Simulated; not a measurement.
# C4H5NO: single points with varied inputs, part 2 of 2

Gaussian basis; the settings change from run to run. The steps go on from the part before.

## 9. B3LYP/def2-SVPD

Options: coordinates scaled by 0.92, a point charge of 2.00 e beside it, relativity set to scalar.

in.yaml

```yaml
crystal:
  periodic: [false, false, false]
  atoms:
    - {symbol: C, position_ang: [-0.352611, -0.295852, 1.511832]}
    - {symbol: C, position_ang: [-0.144330, 0.038467, 0.210721]}
    - {symbol: C, position_ang: [0.685779, -0.320141, -0.649494]}
    - {symbol: C, position_ang: [0.350254, 0.371150, -1.699303]}
    - {symbol: N, position_ang: [-0.592607, 1.078609, -1.489301]}
    - {symbol: O, position_ang: [-0.907610, 0.869793, -0.281443]}
    - {symbol: H, position_ang: [0.322238, -0.975933, 1.805056]}
    - {symbol: H, position_ang: [-1.272901, -0.679705, 1.638682]}
    - {symbol: H, position_ang: [-0.274400, 0.512066, 2.104722]}
    - {symbol: H, position_ang: [1.421580, -0.975626, -0.548504]}
    - {symbol: H, position_ang: [0.764606, 0.377171, -2.602967]}
basis:
  gaussian: {orbitals: def2-SVPD, point_charges: [{charge: 2.00, position_ang: [6.383, -0.811, 0.664]}]}
hamiltonian: {xc: {name: B3LYP}, pseudopotentials: {relativity: scalar}}
output: {forces: true}
```

Command:

```console
$ dft run in.yaml --threads 4 --pin off --events-out ev --progress --plain --max-ram 10444MiB
```

What it wrote, cut to the lines that bear on the results:

```text
Functional definition: B3LYP
  name "B3LYP"
  cite "Stephens, Devlin, Chabalowski & Frisch, J. Phys. Chem. 98, 11623 (1994) doi:10.1021/j100096a001"
  cite "Becke, Phys. Rev. A 38, 3098 (1988) doi:10.1103/PhysRevA.38.3098"
  cite "Lee, Yang & Parr, Phys. Rev. B 37, 785 (1988) doi:10.1103/PhysRevB.37.785"
  cite "Vosko, Wilk & Nusair, Can. J. Phys. 58, 1200 (1980) doi:10.1139/p80-159"
[...]
1356 factors; their error is unknown
[...]
mean field -7759.61972180 eV, -285.1607651170 hartree, gradient 2.5e-5 eV, S^2 0.000000; 0 other end points of the search recorded, 0 dependent functions left out
[...]
reference -7759.61997750 eV, -285.1607745138 hartree; 22, 22 occupied and 141, 141 virtual orbitals, 1356 factors
Total energy: -7759.61997750 eV, -285.1607745138 hartree
Relativity: scalar
Atom 0 at    -0.352611    -0.295852     1.511832 Å, force    -0.019882    -0.536647     1.521075 eV/Å
Atom 1 at    -0.144330     0.038467     0.210721 Å, force    -0.980708    -0.967760     4.587716 eV/Å
Atom 2 at     0.685779    -0.320141    -0.649494 Å, force     5.056363    -3.595881    -0.937381 eV/Å
Atom 3 at     0.350254     0.371150    -1.699303 Å, force     4.356281    -1.679193    -4.985177 eV/Å
Atom 4 at    -0.592607     1.078609    -1.489301 Å, force    -6.252556     6.746411    -3.769589 eV/Å
Atom 5 at    -0.907610     0.869793    -0.281443 Å, force    -6.473657     4.406466     2.522909 eV/Å
Atom 6 at     0.322238    -0.975933     1.805056 Å, force     2.712707    -2.912113     1.433464 eV/Å
Atom 7 at    -1.272901    -0.679705     1.638682 Å, force    -3.775405    -1.588080     0.698088 eV/Å
Atom 8 at    -0.274400     0.512066     2.104722 Å, force     0.217310     3.273209     2.585046 eV/Å
Atom 9 at     1.421580    -0.975626    -0.548504 Å, force     3.259927    -3.112577     0.439151 eV/Å
Atom 10 at     0.764606     0.377171    -2.602967 Å, force     1.907320    -0.061404    -4.078610 eV/Å
Dipole moment:     0.038898    -0.332404     0.323208 e Å
```

It took 2.3 s on 4 threads of Intel Xeon Platinum 8488C, shared host; peak memory 0.39 GiB.

Largest force 9.941 eV/Å, dipole 2.23 D.

## 10. PBEsol/aug-cc-pVTZ

This run has multiplicity 3, high accuracy.

in.yaml

```yaml
crystal:
  periodic: [false, false, false]
  atoms:
    - {symbol: C, position_ang: [-0.383273, -0.321578, 1.643296]}
    - {symbol: C, position_ang: [-0.156880, 0.041812, 0.229044]}
    - {symbol: C, position_ang: [0.745412, -0.347979, -0.705972]}
    - {symbol: C, position_ang: [0.380711, 0.403424, -1.847068]}
    - {symbol: N, position_ang: [-0.644138, 1.172401, -1.618806]}
    - {symbol: O, position_ang: [-0.986532, 0.945427, -0.305917]}
    - {symbol: H, position_ang: [0.350258, -1.060797, 1.962017]}
    - {symbol: H, position_ang: [-1.383588, -0.738809, 1.781176]}
    - {symbol: H, position_ang: [-0.298261, 0.556593, 2.287741]}
    - {symbol: H, position_ang: [1.545196, -1.060463, -0.596200]}
    - {symbol: H, position_ang: [0.831094, 0.409969, -2.829312]}
basis:
  gaussian: {orbitals: aug-cc-pVTZ}
magnetization: {spin_polarized: true, initial_magnetization: 2}
hamiltonian: {xc: {name: PBEsol}}
accuracy: high
output: {forces: true}
```

The command is unchanged.

What it wrote, cut to the lines that bear on the results:

```text
Functional definition: PBEsol
  name "PBEsol"
  cite "Perdew et al., Phys. Rev. Lett. 100, 136406 (2008) doi:10.1103/PhysRevLett.100.136406"
  cite "Perdew, Burke & Ernzerhof, Phys. Rev. Lett. 77, 3865 (1996) doi:10.1103/PhysRevLett.77.3865"
  parent pbesol
[...]
5911 factors; integrals over basis functions are off by at most 2.7e-9 eV
[...]
mean field -7724.06607282 eV, -283.8541926160 hartree, gradient 2.5e-8 eV, S^2 2.004900; 8 other end points of the search recorded, 0 dependent functions left out
[...]
reference -7724.06608070 eV, -283.8541929056 hartree; 23, 21 occupied and 368, 370 virtual orbitals, 5911 factors
Total energy: -7724.06608070 eV, -283.8541929056 hartree
Atom 0 at    -0.383273    -0.321578     1.643296 Å, force     0.506962     0.059502    -1.239006 eV/Å
Atom 1 at    -0.156880     0.041812     0.229044 Å, force    -1.202647    -0.755072     4.508060 eV/Å
Atom 2 at     0.745412    -0.347979    -0.705972 Å, force     1.940128     0.210078    -4.691780 eV/Å
Atom 3 at     0.380711     0.403424    -1.847068 Å, force     4.536804    -3.903375     0.264370 eV/Å
Atom 4 at    -0.644138     1.172401    -1.618806 Å, force    -2.862586     2.732485    -0.853747 eV/Å
Atom 5 at    -0.986532     0.945427    -0.305917 Å, force    -2.996512     1.877608     1.610019 eV/Å
Atom 6 at     0.350258    -1.060797     1.962017 Å, force     0.213420    -0.221014     0.108690 eV/Å
Atom 7 at    -1.383588    -0.738809     1.781176 Å, force    -0.576232    -0.122807     0.180448 eV/Å
Atom 8 at    -0.298261     0.556593     2.287741 Å, force    -0.092815     0.454067     0.406548 eV/Å
Atom 9 at     1.545196    -1.060463    -0.596200 Å, force     0.307640    -0.236105    -0.054972 eV/Å
Atom 10 at     0.831094     0.409969    -2.829312 Å, force     0.225838    -0.095368    -0.238629 eV/Å
Dipole moment:     0.382739    -0.458029     0.351660 e Å
```

Wall time 75 s (4 threads of Intel Xeon Platinum 8488C, shared host); peak memory 6 GiB.

Largest force 5.991 eV/Å, dipole 3.33 D, ⟨S²⟩ 2.005.

## 11. The runs in one table

```csv
level,charge,multiplicity,geometry,functions,energy (eV),time
HSE06/6-31G,0,1,relaxed,64,-7753.004,1 s
PBEsol/def2-TZVPD,1,2,shaken,270,-7722.186,5.5 s
wB97X/aug-pcseg-2,0,1,relaxed,391,-7765.888,24 s
r2SCAN50/x2c-TZVPPall,0,1,scaled,256,-7763.129,10 s
wB97/def2-TZVP,0,1,relaxed,216,-7766.547,2.8 s
PBE0-DH/aug-cc-pVTZ,0,1,shaken,391,-7757.657,34 s
RPA/STO-3G,0,1,relaxed,35,-7634.547,0.2 s
B3LYP/def2-SVPD,0,1,"scaled, point charge",163,-7759.620,2.3 s
PBEsol/aug-cc-pVTZ,0,3,relaxed,391,-7724.066,75 s
```

## 12. Summary of results

The summary covers parts 1 to 2.

| quantity | value |
| --- | --- |
| runs | 9 |
| quickest | RPA/STO-3G, 0.2 s |
| slowest | PBEsol/aug-cc-pVTZ, 75 s |
| spread of total energies, same state and geometry | 132.0 eV |

What this shows: PBEsol/aug-cc-pVTZ took 373 times as long as RPA/STO-3G. The jobs differ in tasks and options as well as level. Total energies at one charge and spin differ by 132 eV between levels, so only differences within one level mean anything. At the PBE0-D4/def2-TZVP geometry and in the same state, runs without warnings or point charges leave forces up to 0.32 eV/Å (wB97X/aug-pcseg-2), against 9.4 eV/Å where the atoms were moved.
